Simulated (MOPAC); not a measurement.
MOPAC input (PM6):

```
PM6 FORCE THERMO(298,298) PRECISE LET GEO-OK AUX(PRECISION=9) THREADS=1
F4Si

Si   -0.00000007 1    0.00000001 1    0.00000001 1
F     0.89369561 1    0.92607886 1    0.86700666 1
F    -0.87187712 1   -0.89074153 1    0.92435067 1
F    -0.91964083 1    0.86522967 1   -0.90202698 1
F     0.89782241 1   -0.90056702 1   -0.88933036 1
```

Output:

```
 *******************************************************************************
 **                                                                           **
 **                              MOPAC v23.2.5                                **
 **                                                                           **
 *******************************************************************************
 ** MOPAC's Digital Object Identifier: https://doi.org/10.5281/zenodo.6511958 **
 **                                                                           **
 ** Please cite the open-source release paper for use of this MOPAC version:  **
 ** J. E. Moussa and J. J. P. Stewart (2026)                                  **
 ** MOPAC: An open-source semiempirical molecular orbital program             **
 ** J. Open Source Softw., 11(119), 8025, https://doi.org/10.21105/joss.08025 **
 *******************************************************************************

                              PM6 CALCULATION RESULTS

 *******************************************************************************
 *  PM6        - The PM6 Hamiltonian to be used
 *  GEO-OK     - OVERRIDE INTERATOMIC DISTANCE AND OTHER SAFETY CHECKS
 *  LET        - OVERRIDE SOME SAFETY CHECKS
 *  PRECISE    - TIGHTER CRITERIA TO BE USED
 *  FORCE      - FORCE CALCULATION SPECIFIED
 *  AUX        - OUTPUT AUXILIARY INFORMATION
 *  THERMO     - THERMODYNAMIC QUANTITIES TO BE CALCULATED
 *******************************************************************************
PM6 FORCE THERMO(298,298) PRECISE LET GEO-OK AUX(PRECISION=9) THREADS=1
 F4Si

   ATOM   CHEMICAL          X               Y               Z
  NUMBER   SYMBOL      (ANGSTROMS)     (ANGSTROMS)     (ANGSTROMS)

     1      Si         -0.00000007  *   0.00000001  *   0.00000001  *
     2       F          0.89369561  *   0.92607886  *   0.86700666  *
     3       F         -0.87187712  *  -0.89074153  *   0.92435067  *
     4       F         -0.91964083  *   0.86522967  *  -0.90202698  *
     5       F          0.89782241  *  -0.90056702  *  -0.88933036  *

          CARTESIAN COORDINATES

    NO.       ATOM           X           Y           Z

     1        Si         -0.0000      0.0000      0.0000
     2         F          0.8937      0.9261      0.8670
     3         F         -0.8719     -0.8907      0.9244
     4         F         -0.9196      0.8652     -0.9020
     5         F          0.8978     -0.9006     -0.8893

 General Reference for PM6:
 "Optimization of Parameters for Semiempirical Methods V: Modification of NDDO Approximations
 and Application to 70 Elements", J. J. P. Stewart, J. Mol. Mod., 13, 1173-1213 (2007)
 URL: https://link.springer.com/article/10.1007/s00894-007-0233-4

           Empirical Formula: Si F4  =     5 atoms

      MOLECULAR POINT GROUP   :   Td

      RHF CALCULATION, NO. OF DOUBLY OCCUPIED LEVELS = 16

          HEAT OF FORMATION =    -375.160981 KCALS/MOLE

          CARTESIAN COORDINATE DERIVATIVES

   NUMBER  ATOM         X            Y            Z

     1      Si     -0.000033     0.000038    -0.000076
     2       F      0.005307    -0.000003     0.000005
     3       F     -0.001752     0.004959     0.000005
     4       F     -0.001750    -0.002480    -0.004287
     5       F     -0.001773    -0.002513     0.004354

 DIPOLE           X         Y         Z       TOTAL
 POINT-CHG.    -0.000     0.000    -0.000     0.000
 HYBRID        -0.000     0.000    -0.000     0.000
 SUM           -0.000     0.000    -0.000     0.000

          GRADIENT NORM =   0.01058

          MOLECULAR WEIGHT =  104.08

          ROTATIONAL CONSTANTS IN CM(-1)

          A =    0.13818206   B =    0.13818206   C =    0.13818206

           PRINCIPAL MOMENTS OF INERTIA IN UNITS OF 10**(-40)*GRAM-CM**2

          A =      202.5788   B =      202.5788   C =      202.5788

          ORIENTATION OF MOLECULE IN FORCE CALCULATION

    NO.       ATOM         X         Y         Z

     1         Si      -0.0000    0.0000   -0.0000
     2          F       1.5518    0.0000   -0.0000
     3          F      -0.5173    1.4630   -0.0000
     4          F      -0.5173   -0.7315   -1.2670
     5          F      -0.5173   -0.7315    1.2670

    FIRST DERIVATIVES WILL BE USED IN THE CALCULATION OF SECOND DERIVATIVES

    FOR POINT-GROUP Td   THERE ARE  24 UNIQUE SYMMETRY FUNCTIONS.


(To convert to Hartree/Bohr^2, multiply by (10^(-21) x N x a0^2)/(4.184 x 627.51) =  0.0642)

           FORCE MATRIX IN MILLIDYNES/ANGSTROM

                 Si  1       F  2       F  3       F  4       F  5
 ------------------------------------------------------------------
    Si    1  10.119653
     F    2   3.471296   3.349522
     F    3   3.471272   0.237075   3.349522
     F    4   3.471059   0.237097   0.237097   3.349522
     F    5   3.471044   0.237095   0.237095   0.237095   3.349522

          HEAT OF FORMATION =    -375.160981 KCALS/MOLE

          ZERO POINT ENERGY       5.843 KCAL/MOL

           NORMAL COORDINATE ANALYSIS (Total motion = 1 Angstrom)

   Root No.       1         2         3         4         5         6         7         8

                 1 E       1 E       1 T2      1 T2      1 T2      1 A1      2 T2      2 T2

                 214.1     214.1     244.2     244.2     244.2     574.2     784.2     784.2

           1   -0.0000    0.0000    0.1522    0.0418    0.0117   -0.0000    0.3417    0.0690
           2   -0.0000   -0.0000   -0.0431    0.1503    0.0239   -0.0000   -0.0752    0.3235
           3   -0.0000   -0.0000    0.0048    0.0262   -0.1560    0.0000    0.0123    0.0594
           4   -0.0000    0.0000    0.2190    0.0601    0.0168    0.2500   -0.3176   -0.0641
           5    0.2499    0.0056    0.0549   -0.1915   -0.0305    0.0000    0.0067   -0.0290
           6   -0.0056    0.2499   -0.0061   -0.0333    0.1987   -0.0000   -0.0011   -0.0053
           7    0.2356    0.0053   -0.1113   -0.1687   -0.0317   -0.0833   -0.0824    0.0728
           8    0.0833    0.0019   -0.1788    0.1354    0.0173    0.2357    0.1531   -0.2523
           9    0.0056   -0.2499   -0.0061   -0.0333    0.1987   -0.0000   -0.0011   -0.0053
          10   -0.1133   -0.2067   -0.1629    0.0428   -0.1163   -0.0833   -0.0554   -0.0689
          11   -0.1699    0.1406    0.0988   -0.0558   -0.1739   -0.1179   -0.0283   -0.1177
          12    0.1443    0.0032    0.0699    0.2017   -0.0498   -0.2041   -0.0618   -0.1590
          13   -0.1224    0.2014   -0.1699    0.0042    0.1140   -0.0833   -0.0498   -0.0417
          14   -0.1634   -0.1480    0.0888   -0.1104    0.1518   -0.1179   -0.0204   -0.0793
          15   -0.1443   -0.0032   -0.0648   -0.1738   -0.1169    0.2041    0.0458    0.0818

   Root No.       9

                 2 T2

                 784.2

           1   -0.0260
           2   -0.0599
           3    0.3564
           4    0.0242
           5    0.0054
           6   -0.0319
           7   -0.0111
           8    0.0432
           9   -0.0319
          10   -0.0688
          11   -0.0952
          12   -0.2062
          13    0.0941
          14    0.1352
          15   -0.2568

           MASS-WEIGHTED COORDINATE ANALYSIS (NORMAL COORDINATES)

   Root No.       1         2         3         4         5         6         7         8

                 1 E       1 E       1 T2      1 T2      1 T2      1 A1      2 T2      2 T2

                 214.1     214.1     244.2     244.2     244.2     574.2     784.2     784.2

           1   -0.0000    0.0000    0.4017    0.1035    0.0239   -0.0000    0.7297    0.1501
           2   -0.0000   -0.0000   -0.1062    0.3918    0.0889   -0.0000   -0.1565    0.7200
           3   -0.0000   -0.0000    0.0004    0.0920   -0.4052    0.0000    0.0247    0.1286
           4   -0.0000    0.0000    0.4752    0.1225    0.0283    0.5000   -0.5578   -0.1147
           5    0.5000    0.0058    0.1113   -0.4103   -0.0931    0.0000    0.0115   -0.0531
           6   -0.0058    0.5000   -0.0004   -0.0964    0.4244   -0.0000   -0.0018   -0.0095
           7    0.4714    0.0055   -0.2467   -0.3574   -0.0814   -0.1667   -0.1438    0.1337
           8    0.1667    0.0019   -0.3809    0.2938    0.0663    0.4714    0.2660   -0.4626
           9    0.0058   -0.5000   -0.0004   -0.0964    0.4244   -0.0000   -0.0018   -0.0095
          10   -0.2309   -0.4110   -0.3582    0.1104   -0.2340   -0.1667   -0.0974   -0.1249
          11   -0.3367    0.2848    0.1998   -0.1009   -0.3885   -0.2357   -0.0502   -0.2141
          12    0.2887    0.0034    0.1528    0.4396   -0.0873   -0.4082   -0.1088   -0.2883
          13   -0.2404    0.4055   -0.3587   -0.0013    0.2580   -0.1667   -0.0882   -0.0766
          14   -0.3300   -0.2925    0.1991   -0.2589    0.3072   -0.2357   -0.0371   -0.1457
          15   -0.2887   -0.0034   -0.1525   -0.3587   -0.2689    0.4082    0.0824    0.1510

   Root No.       9

                 2 T2

                 784.2

           1   -0.0508
           2   -0.1207
           3    0.7351
           4    0.0388
           5    0.0089
           6   -0.0542
           7   -0.0186
           8    0.0720
           9   -0.0542
          10   -0.1175
          11   -0.1625
          12   -0.3511
          13    0.1589
          14    0.2284
          15   -0.4343

          DESCRIPTION OF VIBRATIONS

 VIBRATION          2    1E          ATOM PAIR     ENERGY CONTRIBUTION    RADIAL
 FREQUENCY           214.14         Si1 -- F 4         +25.0% ( 36.6%)      0.0%
 TRANSITION DIPOLE   0.0000         Si1 -- F 2         +25.0% ( 36.6%)      0.0%
 TRAVEL (Ang.)       0.2575         Si1 -- F 5         +25.0% ( 36.6%)      0.0%
 REDUCED MASS        4.7496         Si1 -- F 3         +25.0% ( 36.6%)      0.0%
 EFFECTIVE MASS     18.9984
 FORCE CONSTANT      0.1283

 VIBRATION          5    1T2         ATOM PAIR     ENERGY CONTRIBUTION    RADIAL
 FREQUENCY           244.17         Si1 -- F 2         +31.3% (114.8%)      0.0%
 TRANSITION DIPOLE   1.0928         Si1 -- F 3         +30.7% (113.7%)      0.0%
 TRAVEL (Ang.)       0.2591         Si1 -- F 4         +22.6% ( 97.5%)      0.7%
 REDUCED MASS        4.1127         Si1 -- F 5         +15.3% ( 80.2%)      4.0%
 EFFECTIVE MASS     21.3197
 FORCE CONSTANT      0.1445

 VIBRATION          6    1A1         ATOM PAIR     ENERGY CONTRIBUTION    RADIAL
 FREQUENCY           574.20         Si1 -- F 2         +25.0% ( 47.5%)    100.0%
 TRANSITION DIPOLE   0.0000         Si1 -- F 3         +25.0% ( 47.5%)    100.0%
 TRAVEL (Ang.)       0.1572         Si1 -- F 4         +25.0% ( 47.5%)    100.0%
 REDUCED MASS        4.7496         Si1 -- F 5         +25.0% ( 47.5%)    100.0%
 EFFECTIVE MASS     18.9984
 FORCE CONSTANT      0.9226

 VIBRATION          9    2T2         ATOM PAIR     ENERGY CONTRIBUTION    RADIAL
 FREQUENCY           784.17         Si1 -- F 5         +37.2% ( 85.5%)     92.2%
 TRANSITION DIPOLE   6.0823         Si1 -- F 4         +29.2% ( 75.7%)     72.7%
 TRAVEL (Ang.)       0.0901         Si1 -- F 3         +17.0% ( 57.7%)      4.4%
 REDUCED MASS       10.5833         Si1 -- F 2         +16.7% ( 57.2%)      1.2%
 EFFECTIVE MASS     23.8543
 FORCE CONSTANT      3.8344

      SYMMETRY NUMBER FOR POINT-GROUP Td  = 12

          SYSTEM IS A GROUND STATE

 F4Si

          MOLECULE IS NOT LINEAR

          THERE ARE  9 GENUINE VIBRATIONS IN THIS SYSTEM
          THIS THERMODYNAMICS CALCULATION IS LIMITED TO
          MOLECULES WHICH HAVE NO INTERNAL ROTATIONS

                    CALCULATED THERMODYNAMIC PROPERTIES
                                          *
   TEMP. (K)   PARTITION FUNCTION   H.O.F.    ENTHALPY  HEAT CAPACITY ENTROPY
                                   KCAL/MOL   CAL/MOLE    CAL/K/MOL  CAL/K/MOL

 298.00  VIB.     0.8291D+01                  1871.9049    12.0711    10.4849
         ROT.     0.8571D+04                   888.2803     2.9808    20.9773
         INT.     0.7107D+05                  2760.1852    15.0519    31.4622
         TRA.     0.1027D+28                  1480.4672     4.9680    39.8349
         TOT.                     -375.161    4240.6524    20.0200    71.2971

   *: NOTE: HEATS OF FORMATION ARE RELATIVE TO THE
            ELEMENTS IN THEIR STANDARD STATE AT 298K
              (=  Standard Enthalpy of Formation).

            Hvib:  Zero-point energy is not included.
                   frequencies of less than zero cm-1 are not included.
            Hrot = (3/2)RT
            Htra = (3/2)RT + pV = (5/2)RT

            Heat capacity is Cp, not Cv

          For more information, see: HTTP://OpenMOPAC.net/Manual/thermochemistry.html

           FORCE CONSTANT IN CARTESIAN COORDINATES (Millidynes/A)

    ATOM   CHEMICAL       X               Y               Z
   NUMBER   SYMBOL  FORCE CONSTANT  FORCE CONSTANT  FORCE CONSTANT

      1      Si        5.843160        5.843160        5.843160
      2       F        3.326585        0.275391        0.275391
      3       F        0.614413        2.987564        0.275391
      4       F        0.614413        0.953435        2.309520
      5       F        0.614413        0.953434        2.309521

 **********************
 *                    *
 * JOB ENDED NORMALLY *
 *                    *
 **********************

 == MOPAC DONE ==
```
